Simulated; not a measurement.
System: chalcopyrite ZnGeP2. Method: PBEsol-D3(BJ) (plane waves, PAW).

Run with plane-wave cutoff 520 eV, 10×10×10 k mesh, Fermi–Dirac smearing 0.01 eV, scalar-relativistic PAW data made under PBE.

Response to compression and expansion (c/a stays close to 1.975):

Shape and atoms are relaxed at each volume.

```csv
V (Å³/atom),P (GPa),direct gap at Γ (eV),smallest gap on the k mesh (eV)
18.384,4.00,1.082,0.985
18.767,1.89,1.132,1.021
19.150,0.00,1.181,1.054
19.533,-1.70,1.225,1.084
19.916,-3.21,1.268,1.112
```

The fundamental gap (1.03 eV at the equilibrium volume, with added k points) lies elsewhere than Γ–Γ.

Measured, for comparison: band gap 2.05 eV (temperature not stated, not corrected to a static lattice, pseudodirect, our sources range from 1.80 to 2.20; as tabulated in Rashkeev et al. (1999), arXiv:cond-mat/9809378).

Spin–orbit coupling is not included.

The program is a first-principles code.
